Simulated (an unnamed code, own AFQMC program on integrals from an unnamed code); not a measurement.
**Al₂H₄ (triplet): quantum Monte Carlo beside coupled cluster, cc-pVTZ**

How near does AFQMC come to the top of the ladder for Al₂H₄ (triplet)?

Computed with the unnamed code, Gaussian basis, and an in-house AFQMC program on its integrals; all values are calculated. Level: cc-pVTZ, frozen cores.

The runs, in order: PBE (unrestricted); r2SCAN (unrestricted); CCSD(T) on UHF; PBE0 (unrestricted); B3LYP (unrestricted); CCSD(T) on UHF; wB97M-V (unrestricted); B2PLYP (unrestricted); CCSD(T) on UHF; Phaseless AFQMC, CISD trial on UHF; Phaseless AFQMC, single-determinant trial on UHF; Free-projection AFQMC, CISD trial on UHF.

**1. The geometry**

The geometry is a PBE0/def2-TZVP stationary point (not a proven minimum) of the parent state, kept for this charge and spin.

6 atoms, charge 0, spin multiplicity 3.

Atoms are counted from 1 here; the program's logs count them from 0.

Bond lengths: Al1–Al2 2.617 Å, Al1–H3 1.595 Å, Al1–H4 1.595 Å, Al2–H5 1.595 Å, Al2–H6 1.595 Å. Angles: Al2–Al1–H3 121.9°, Al2–Al1–H4 121.9°, H3–Al1–H4 116.1°, Al1–Al2–H5 121.9°, Al1–Al2–H6 121.9°, H5–Al2–H6 116.1°.

**2. PBE (unrestricted)**

in.yaml

```yaml
crystal:
  periodic: [false, false, false]
  atoms:
    - {symbol: Al, position_ang: [0.000000, 0.000000, 1.308589]}
    - {symbol: Al, position_ang: [0.000000, 0.000000, -1.308589]}
    - {symbol: H, position_ang: [0.000000, 1.353331, 2.152404]}
    - {symbol: H, position_ang: [0.000000, -1.353331, 2.152404]}
    - {symbol: H, position_ang: [0.000000, 1.353331, -2.152404]}
    - {symbol: H, position_ang: [0.000000, -1.353331, -2.152404]}
basis:
  gaussian: {orbitals: cc-pVTZ}
magnetization: {spin_polarized: true, initial_magnetization: 2}
hamiltonian: {xc: {name: PBE}}
output: {orbitals: {seedname: orbitals}}
```

Launch:

```console
> dft run in.yaml --threads 1 --pin off --events-out ev --progress --plain --max-ram 5632MiB --backend cpu
```

The log of the run:

```text
Functional definition: PBE
  name "PBE"
  cite "Perdew, Burke & Ernzerhof, Phys. Rev. Lett. 77, 3865 (1996) doi:10.1103/PhysRevLett.77.3865"
  parent pbe
  parameter kappa = 0.804
  parameter beta = 0.06672455060314922
  exchange = pbe_x(kappa = kappa, mu = beta*pi^2/3)
  correlation = pbe_c(beta = beta)
786 factors; their error is unknown
mean field evaluation 1: about -13246.6672 eV, gradient 1.4e1 eV
mean field evaluation 2: about -13246.2820 eV, gradient 1.5e1 eV
mean field evaluation 4: about -13248.3899 eV, gradient 2.4e-1 eV
mean field evaluation 8: about -13248.3775 eV, gradient 1.2e-1 eV
mean field evaluation 16: about -13248.3776 eV, gradient 2.2e-5 eV
mean field -13248.37760390 eV, -486.8688968704 hartree, gradient 6.6e-6 eV, S^2 2.002700; 3 other end points of the search recorded, 0 dependent functions left out
reference -13248.37765385 eV, -486.8688987062 hartree; 16, 14 occupied and 108, 110 virtual orbitals, 786 factors
Total energy: -13248.37765385 eV, -486.8688987062 hartree
```

Run time: 4.5 s. Hardware: 1 thread of AMD EPYC 7R13 (Zen 3), shared host; peak memory 1.7 GiB.

From the report: ⟨S²⟩ of the determinant 2.003 (pure triplet: 2.00).

**3. r2SCAN (unrestricted)**

in.yaml, as its differences from that of step 2:

```diff
@@ -12,3 +12,2 @@
 magnetization: {spin_polarized: true, initial_magnetization: 2}
-hamiltonian: {xc: {name: PBE}}
-output: {orbitals: {seedname: orbitals}}
+hamiltonian: {xc: {name: r2SCAN}}
```

The command is unchanged.

The log of the run:

```text
Functional definition: r2SCAN
  name "r2SCAN"
  cite "Furness, Kaplan, Ning, Perdew & Sun, J. Phys. Chem. Lett. 11, 8208 (2020) doi:10.1021/acs.jpclett.0c02405"
  cite "Furness, Kaplan, Ning, Perdew & Sun, J. Phys. Chem. Lett. 11, 9248 (2020) doi:10.1021/acs.jpclett.0c03077"
  parent r2scan
  parameter k0 = 0.174
  parameter k1 = 0.065
  parameter a1 = 4.9479
  exchange = r2scan_x(k0 = k0, k1 = k1, a1 = a1)
  correlation = r2scan_c
786 factors; their error is unknown
mean field evaluation 1: about -13253.4188 eV, gradient 1.2e1 eV
mean field evaluation 2: about -13253.5622 eV, gradient 1.0e1 eV
mean field evaluation 4: about -13254.6599 eV, gradient 2.5e-1 eV
mean field evaluation 8: about -13254.6480 eV, gradient 1.1e-1 eV
mean field evaluation 16: about -13254.6481 eV, gradient 3.3e-5 eV
mean field -13254.64810645 eV, -487.0993335888 hartree, gradient 2.4e-5 eV, S^2 2.004891; 0 other end points of the search recorded, 0 dependent functions left out
reference -13254.64812640 eV, -487.0993343221 hartree; 16, 14 occupied and 108, 110 virtual orbitals, 786 factors
Total energy: -13254.64812640 eV, -487.0993343221 hartree
```

Run time: 5.5 s. Hardware: 1 thread of AMD EPYC 7R13 (Zen 3), shared host; peak memory 1.7 GiB.

From the report: ⟨S²⟩ of the determinant 2.005 (pure triplet: 2.00).

**4. CCSD(T) on UHF**

in.yaml, as its differences from that of step 3:

```diff
@@ -12,2 +12,2 @@
 magnetization: {spin_polarized: true, initial_magnetization: 2}
-hamiltonian: {xc: {name: r2SCAN}}
+correlation: {method: ccsd_t, electrons: outside_noble_gas, hamiltonian_folder: ham}
```

Launch:

```console
> dft run in.yaml --threads 1 --pin off --events-out ev --progress --plain --max-ram 16896MiB --backend cuda --devices 0, --max-vram 18GiB
```

The log of the run:

```text
Functional definition: HF
  name "HF"
  cite "Fock, Z. Phys. 61, 126 (1930) doi:10.1007/BF01340294"
  parent pbe
  exchange = exact_x
  correlation = 0
740 factors; integrals over basis functions are off by at most 1.2e-3 eV
mean field evaluation 1: about -13225.1418 eV, gradient 9.4e0 eV
mean field evaluation 2: about -13225.1481 eV, gradient 9.4e0 eV
mean field evaluation 4: about -13226.7572 eV, gradient 1.4e0 eV
mean field evaluation 8: about -13226.8234 eV, gradient 4.4e-3 eV
mean field evaluation 16: about -13226.8091 eV, gradient 2.7e-1 eV
mean field evaluation 32: about -13223.6826 eV, gradient 2.8e-1 eV
mean field evaluation 64: about -13223.0032 eV, gradient 3.0e0 eV
mean field -13226.82342866 eV, -486.0767955404 hartree, gradient 6.5e-6 eV, S^2 2.003076; 2 other end points of the search recorded, 0 dependent functions left out
determinant -13226.82342866 eV, -486.0767955404 hartree, with singles and doubles -13232.07933761 eV, -486.2699466316 hartree
determinant -13223.68338927 eV, -485.9614012212 hartree, with singles and doubles -13228.90313583 eV, -486.1532233692 hartree
determinant -13223.59651514 eV, -485.9582086558 hartree, with singles and doubles -13229.26215328 eV, -486.1664170172 hartree
10 core orbitals not correlated: weight in the atoms' cores, before any rotation towards them, 1.000 or more for the frozen orbitals, at most 0.000 for the correlated occupied ones
reference -13226.82342866 eV, -486.0767955404 hartree; 6, 4 occupied and 108, 110 virtual orbitals, 740 factors
second order -4.02505114 eV of doubles, -0.00000000 eV of singles
cycle   1  -5.08496405 eV  change   -3.7e-1 eV  update   2.5e-2
cycle   2  -5.09602463 eV  change   -1.1e-2 eV  update   7.6e-3
cycle   3  -5.10264117 eV  change   -6.6e-3 eV  update   3.5e-3
cycle   4  -5.10557683 eV  change   -2.9e-3 eV  update   1.4e-3
cycle   5  -5.10624040 eV  change   -6.6e-4 eV  update   5.7e-4
cycle   6  -5.10636567 eV  change   -1.3e-4 eV  update   2.2e-4
cycle   7  -5.10642112 eV  change   -5.5e-5 eV  update   7.4e-5
cycle   8  -5.10642038 eV  change    7.4e-7 eV  update   2.4e-5
cycle   9  -5.10641305 eV  change    7.3e-6 eV  update   8.1e-6
perturbative correction -0.13406721 eV, -0.0049268790 hartree
Total energy: -13232.06390892 eV, -486.2693796376 hartree
```

Run time: 12 s. Hardware: 1 × NVIDIA H100 80GB HBM3 with 1 thread of AMD EPYC 7R13 (Zen 3), shared host; peak host memory 1.7 GiB.

From the report: ⟨S²⟩ of the determinant 2.003 (pure triplet: 2.00); correlation -5.2405 eV; T1 0.023; largest double amplitude 0.04.

This run also writes the integrals to the folder ham.

**5. PBE0 (unrestricted)**

in.yaml, as its differences from that of step 4:

```diff
@@ -12,2 +12,3 @@
 magnetization: {spin_polarized: true, initial_magnetization: 2}
-correlation: {method: ccsd_t, electrons: outside_noble_gas, hamiltonian_folder: ham}
+hamiltonian: {xc: {name: PBE0}}
+output: {orbitals: {seedname: orbitals}}
```

Launch:

```console
> dft run in.yaml --threads 1 --pin off --events-out ev --progress --plain --max-ram 5632MiB --backend cpu
```

The log of the run:

```text
Functional definition: PBE0
  name "PBE0"
  cite "Adamo & Barone, J. Chem. Phys. 110, 6158 (1999) doi:10.1063/1.478522"
  cite "Perdew, Burke & Ernzerhof, Phys. Rev. Lett. 77, 3865 (1996) doi:10.1103/PhysRevLett.77.3865"
  parent pbe
  parameter a = 0.25
  parameter kappa = 0.804
  parameter beta = 0.06672455060314922
  exchange = (1 - a)*pbe_x(kappa = kappa, mu = beta*pi^2/3) + a*exact_x
  correlation = pbe_c(beta = beta)
810 factors; their error is unknown
mean field evaluation 1: about -13248.9115 eV, gradient 9.4e0 eV
mean field evaluation 2: about -13249.3740 eV, gradient 5.6e0 eV
mean field evaluation 4: about -13249.6969 eV, gradient 2.1e-1 eV
mean field evaluation 8: about -13249.7339 eV, gradient 2.3e-2 eV
mean field -13249.73386770 eV, -486.9187386457 hartree, gradient 5.8e-5 eV, S^2 2.002473; 0 other end points of the search recorded, 0 dependent functions left out
reference -13249.73390510 eV, -486.9187400204 hartree; 16, 14 occupied and 108, 110 virtual orbitals, 810 factors
Total energy: -13249.73390510 eV, -486.9187400204 hartree
```

Wall time 2.9 s (1 thread of AMD EPYC 7R13 (Zen 3), shared host); peak memory 1.7 GiB.

From the report: ⟨S²⟩ of the determinant 2.002 (pure triplet: 2.00).

**6. B3LYP (unrestricted)**

in.yaml, as its differences from that of step 5:

```diff
@@ -12,3 +12,2 @@
 magnetization: {spin_polarized: true, initial_magnetization: 2}
-hamiltonian: {xc: {name: PBE0}}
-output: {orbitals: {seedname: orbitals}}
+hamiltonian: {xc: {name: B3LYP}}
```

The command is unchanged.

The log of the run:

```text
Functional definition: B3LYP
  name "B3LYP"
  cite "Stephens, Devlin, Chabalowski & Frisch, J. Phys. Chem. 98, 11623 (1994) doi:10.1021/j100096a001"
  cite "Becke, Phys. Rev. A 38, 3098 (1988) doi:10.1103/PhysRevA.38.3098"
  cite "Lee, Yang & Parr, Phys. Rev. B 37, 785 (1988) doi:10.1103/PhysRevB.37.785"
  cite "Vosko, Wilk & Nusair, Can. J. Phys. 58, 1200 (1980) doi:10.1139/p80-159"
  parameter a0 = 0.2
  parameter ax = 0.72
  parameter ac = 0.81
  exchange = (1 - a0 - ax)*slater_x + ax*b88_x + a0*exact_x
  correlation = (1 - ac)*vwn_rpa_c + ac*lyp_c
810 factors; their error is unknown
mean field evaluation 1: about -13256.3606 eV, gradient 1.1e1 eV
mean field evaluation 2: about -13256.8516 eV, gradient 7.5e0 eV
mean field evaluation 4: about -13257.4003 eV, gradient 2.2e-1 eV
mean field evaluation 8: about -13257.4270 eV, gradient 1.2e-1 eV
mean field evaluation 16: about -13257.4271 eV, gradient 3.3e-5 eV
mean field -13257.42709982 eV, -487.2014597114 hartree, gradient 3.3e-5 eV, S^2 2.002150; 0 other end points of the search recorded, 0 dependent functions left out
reference -13257.42737225 eV, -487.2014697232 hartree; 16, 14 occupied and 108, 110 virtual orbitals, 810 factors
Total energy: -13257.42737225 eV, -487.2014697232 hartree
```

It took 2.8 s on 1 thread of AMD EPYC 7R13 (Zen 3), shared host; peak memory 1.7 GiB.

From the report: ⟨S²⟩ of the determinant 2.002 (pure triplet: 2.00).

**7. CCSD(T) on UHF**

in.yaml, as its differences from that of step 6:

```diff
@@ -10,4 +10,4 @@
 basis:
-  gaussian: {orbitals: cc-pVTZ}
+  gaussian: {orbitals: def2-TZVPP}
 magnetization: {spin_polarized: true, initial_magnetization: 2}
-hamiltonian: {xc: {name: B3LYP}}
+correlation: {method: ccsd_t, electrons: outside_noble_gas}
```

Launch:

```console
> dft run in.yaml --threads 1 --pin off --events-out ev --progress --plain --max-ram 16896MiB --backend cuda --devices 0, --max-vram 18GiB
```

The log of the run:

```text
Functional definition: HF
  name "HF"
  cite "Fock, Z. Phys. 61, 126 (1930) doi:10.1007/BF01340294"
  parent pbe
  exchange = exact_x
  correlation = 0
814 factors; integrals over basis functions are off by at most 1.1e-3 eV
mean field evaluation 1: about -13224.9674 eV, gradient 9.8e0 eV
mean field evaluation 2: about -13224.9699 eV, gradient 9.8e0 eV
mean field evaluation 4: about -13226.5840 eV, gradient 1.6e0 eV
mean field evaluation 8: about -13226.6599 eV, gradient 4.9e-3 eV
mean field evaluation 16: about -13226.6524 eV, gradient 2.9e-1 eV
mean field evaluation 32: about -13223.5405 eV, gradient 9.5e-1 eV
mean field evaluation 64: about -13223.5681 eV, gradient 9.8e-3 eV
mean field -13226.65985365 eV, -486.0707842695 hartree, gradient 6.2e-6 eV, S^2 2.003022; 2 other end points of the search recorded, 0 dependent functions left out
determinant -13226.65985365 eV, -486.0707842695 hartree, with singles and doubles -13231.90985311 eV, -486.2637181910 hartree
determinant -13223.56813700 eV, -485.9571657783 hartree, with singles and doubles -13228.78408133 eV, -486.1488481968 hartree
determinant -13223.42820105 eV, -485.9520232270 hartree, with singles and doubles -13229.08758561 eV, -486.1600017734 hartree
10 core orbitals not correlated: weight in the atoms' cores, before any rotation towards them, 1.000 or more for the frozen orbitals, at most 0.000 for the correlated occupied ones
reference -13226.65985365 eV, -486.0707842695 hartree; 6, 4 occupied and 124, 126 virtual orbitals, 814 factors
second order -4.02035287 eV of doubles, -0.00000000 eV of singles
cycle   1  -5.07594723 eV  change   -3.8e-1 eV  update   2.5e-2
cycle   2  -5.08812711 eV  change   -1.2e-2 eV  update   7.7e-3
cycle   3  -5.09526495 eV  change   -7.1e-3 eV  update   3.6e-3
cycle   4  -5.09828958 eV  change   -3.0e-3 eV  update   1.5e-3
cycle   5  -5.09889648 eV  change   -6.1e-4 eV  update   5.7e-4
cycle   6  -5.09902199 eV  change   -1.3e-4 eV  update   2.3e-4
cycle   7  -5.09908339 eV  change   -6.1e-5 eV  update   7.6e-5
cycle   8  -5.09908215 eV  change    1.2e-6 eV  update   2.4e-5
cycle   9  -5.09907409 eV  change    8.1e-6 eV  update   8.0e-6
perturbative correction -0.13303405 eV, -0.0048889110 hartree
Total energy: -13231.89196179 eV, -486.2630606971 hartree
```

It took 12 s on 1 × NVIDIA H100 80GB HBM3 with 1 thread of AMD EPYC 7R13 (Zen 3), shared host; peak host memory 1.7 GiB.

From the report: ⟨S²⟩ of the determinant 2.003 (pure triplet: 2.00); correlation -5.2321 eV; T1 0.022; largest double amplitude 0.04.

**8. wB97M-V (unrestricted)**

in.yaml, as its differences from that of step 7:

```diff
@@ -10,4 +10,5 @@
 basis:
-  gaussian: {orbitals: def2-TZVPP}
+  gaussian: {orbitals: cc-pVTZ}
 magnetization: {spin_polarized: true, initial_magnetization: 2}
-correlation: {method: ccsd_t, electrons: outside_noble_gas}
+hamiltonian: {xc: {name: wB97M-V}}
+output: {orbitals: {seedname: orbitals}}
```

Launch:

```console
> dft run in.yaml --threads 1 --pin off --events-out ev --progress --plain --max-ram 5632MiB --backend cpu
```

The log of the run:

```text
Functional definition: wB97M-V
  name "wB97M-V"
  cite "Mardirossian & Head-Gordon, J. Chem. Phys. 144, 214110 (2016) doi:10.1063/1.4952647"
  cite "Becke, J. Chem. Phys. 107, 8554 (1997) doi:10.1063/1.475007"
  cite "Vydrov & Van Voorhis, J. Chem. Phys. 133, 244103 (2010) doi:10.1063/1.3521275"
  # Of w^i u^j: cxij and so on, Table III.
  parameter omega = 0.3/bohr
  parameter cx = 0.15
  parameter cx01 = 1.007
  parameter cx10 = 0.259
  parameter css00 = 0.443
  parameter css04 = -1.437
  parameter css10 = -4.535
  parameter css20 = -3.390
  parameter css43 = 4.278
  parameter cos00 = 1.000
  parameter cos10 = 1.358
  parameter cos20 = 2.924
  parameter cos21 = -8.812
  parameter cos60 = -1.390
  parameter cos61 = 9.142
  parameter b = 6.0
  parameter c = 0.01
  gx(w, u) = 1 - cx + cx01*u + cx10*w
  gss(w, u) = css00 + css04*u^4 + css10*w + css20*w^2 + css43*w^4*u^3
  gos(w, u) = cos00 + cos10*w + (cos20 + cos21*u)*w^2 + (cos60 + cos61*u)*w^6
  exchange = spin_sum(e_x_unif_sr(omega)*gx(b97_w, b97_u_x)) + cx*exact_x_sr(omega) + exact_x_lr(omega)
  correlation = spin_sum(e_c_pw_mod_same_spin*gss(b97_w, b97_u_same))
      + integral(e_c_pw_mod_opposite_spin*gos(b97_w_opposite, b97_u_opposite)) + vv10(b, c)
786 factors; their error is unknown
210 factors; integrals over basis functions are off by at most 1.8e-5 eV
mean field evaluation 1: about -13253.5651 eV, gradient 8.2e0 eV
mean field evaluation 2: about -13254.1745 eV, gradient 2.9e0 eV
mean field evaluation 4: about -13254.2734 eV, gradient 3.1e-1 eV
mean field evaluation 8: about -13254.2946 eV, gradient 1.0e-1 eV
mean field evaluation 16: about -13254.2947 eV, gradient 2.5e-5 eV
mean field -13254.29469229 eV, -487.0863458579 hartree, gradient 2.5e-5 eV, S^2 2.000874; 0 other end points of the search recorded, 0 dependent functions left out
reference -13254.29474783 eV, -487.0863478990 hartree; 16, 14 occupied and 108, 110 virtual orbitals, 786 factors
Total energy: -13254.29474783 eV, -487.0863478990 hartree
```

Wall time 9.5 s (1 thread of AMD EPYC 7R13 (Zen 3), shared host); peak memory 1.7 GiB.

From the report: ⟨S²⟩ of the determinant 2.001 (pure triplet: 2.00).

**9. B2PLYP (unrestricted)**

in.yaml, as its differences from that of step 8:

```diff
@@ -12,3 +12,3 @@
 magnetization: {spin_polarized: true, initial_magnetization: 2}
-hamiltonian: {xc: {name: wB97M-V}}
-output: {orbitals: {seedname: orbitals}}
+hamiltonian: {xc: {name: B2PLYP}}
+correlation: {electrons: outside_noble_gas}
```

The command is unchanged.

The log of the run:

```text
Functional definition: B2PLYP
  name "B2PLYP"
  cite "Grimme, J. Chem. Phys. 124, 034108 (2006) doi:10.1063/1.2148954"
  cite "Becke, Phys. Rev. A 38, 3098 (1988) doi:10.1103/PhysRevA.38.3098"
  cite "Lee, Yang & Parr, Phys. Rev. B 37, 785 (1988) doi:10.1103/PhysRevB.37.785"
  parameter a = 0.53
  parameter c = 0.27
  exchange = (1 - a)*b88_x + a*exact_x
  correlation = (1 - c)*lyp_c + c*(mp2_os + mp2_ss)
740 factors; integrals over basis functions are off by at most 1.2e-3 eV
mean field evaluation 1: about -13247.1490 eV, gradient 7.8e0 eV
mean field evaluation 2: about -13247.2182 eV, gradient 7.9e0 eV
mean field evaluation 4: about -13247.9438 eV, gradient 1.1e0 eV
mean field evaluation 8: about -13247.9762 eV, gradient 4.4e-2 eV
mean field evaluation 16: about -13247.9764 eV, gradient 1.3e-5 eV
mean field -13247.97638527 eV, -486.8541523578 hartree, gradient 1.9e-6 eV, S^2 2.003364; 0 other end points of the search recorded, 0 dependent functions left out
10 core orbitals not correlated: weight in the atoms' cores, before any rotation towards them, 1.000 or more for the frozen orbitals, at most 0.000 for the correlated occupied ones
reference -13247.97655723 eV, -486.8541586770 hartree; 6, 4 occupied and 108, 110 virtual orbitals, 740 factors
second order -5.18250517 eV of doubles, -0.00000000 eV of singles
Total energy: -13249.37583362 eV, -486.9055811361 hartree
```

Run time: 3.7 s. Hardware: 1 thread of AMD EPYC 7R13 (Zen 3), shared host; peak memory 1.7 GiB.

From the report: ⟨S²⟩ of the determinant 2.003 (pure triplet: 2.00).

**10. CCSD(T) on UHF**

in.yaml, as its differences from that of step 9:

```diff
@@ -10,5 +10,4 @@
 basis:
-  gaussian: {orbitals: cc-pVTZ}
+  gaussian: {orbitals: "def2-QZVPP.json"}
 magnetization: {spin_polarized: true, initial_magnetization: 2}
-hamiltonian: {xc: {name: B2PLYP}}
-correlation: {electrons: outside_noble_gas}
+correlation: {method: ccsd_t, electrons: outside_noble_gas}
```

Launch:

```console
> dft run in.yaml --threads 1 --pin off --events-out ev --progress --plain --max-ram 16896MiB --backend cuda --devices 0, --max-vram 18GiB
```

The log of the run:

```text
Functional definition: HF
  name "HF"
  cite "Fock, Z. Phys. 61, 126 (1930) doi:10.1007/BF01340294"
  parent pbe
  exchange = exact_x
  correlation = 0
1494 factors; integrals over basis functions are off by at most 8.4e-4 eV
mean field evaluation 1: about -13225.3299 eV, gradient 9.7e0 eV
mean field evaluation 2: about -13225.3328 eV, gradient 9.7e0 eV
mean field evaluation 4: about -13226.9943 eV, gradient 1.5e0 eV
mean field evaluation 8: about -13227.0696 eV, gradient 5.3e-3 eV
mean field evaluation 16: about -13227.0625 eV, gradient 2.9e-1 eV
mean field evaluation 32: about -13223.7977 eV, gradient 1.8e0 eV
mean field evaluation 64: about -13223.9971 eV, gradient 4.7e-2 eV
mean field -13227.06963724 eV, -486.0858435388 hartree, gradient 7.6e-6 eV, S^2 2.003133; 2 other end points of the search recorded, 0 dependent functions left out
determinant -13227.06963724 eV, -486.0858435388 hartree, with singles and doubles -13232.60549234 eV, -486.2892824613 hartree
determinant -13223.99711149 eV, -485.9729303002 hartree, with singles and doubles -13229.52887317 eV, -486.1762187921 hartree
determinant -13223.85028114 eV, -485.9675343842 hartree, with singles and doubles -13229.80535821 eV, -486.1863794300 hartree
10 core orbitals not correlated: weight in the atoms' cores, before any rotation towards them, 1.000 or more for the frozen orbitals, at most 0.000 for the correlated occupied ones
reference -13227.06963724 eV, -486.0858435388 hartree; 6, 4 occupied and 244, 246 virtual orbitals, 1494 factors
second order -4.28910448 eV of doubles, -0.00000000 eV of singles
cycle   1  -5.26345801 eV  change   -4.7e-1 eV  update   2.9e-2
cycle   2  -5.28504791 eV  change   -2.2e-2 eV  update   8.4e-3
cycle   3  -5.29028570 eV  change   -5.2e-3 eV  update   4.1e-3
cycle   4  -5.29394519 eV  change   -3.7e-3 eV  update   1.6e-3
cycle   5  -5.29477942 eV  change   -8.3e-4 eV  update   6.7e-4
cycle   6  -5.29489718 eV  change   -1.2e-4 eV  update   2.7e-4
cycle   7  -5.29497655 eV  change   -7.9e-5 eV  update   1.0e-4
cycle   8  -5.29498948 eV  change   -1.3e-5 eV  update   3.4e-5
cycle   9  -5.29498145 eV  change    8.0e-6 eV  update   1.2e-5
perturbative correction -0.14773723 eV, -0.0054292429 hartree
Total energy: -13232.51235592 eV, -486.2858597609 hartree
```

Run time: 18 s. Hardware: 1 × NVIDIA H100 80GB HBM3 with 1 thread of AMD EPYC 7R13 (Zen 3), shared host; peak host memory 1.7 GiB.

From the report: ⟨S²⟩ of the determinant 2.003 (pure triplet: 2.00); correlation -5.4427 eV; T1 0.023; largest double amplitude 0.04.

(Part 1 of 2 ends here.)
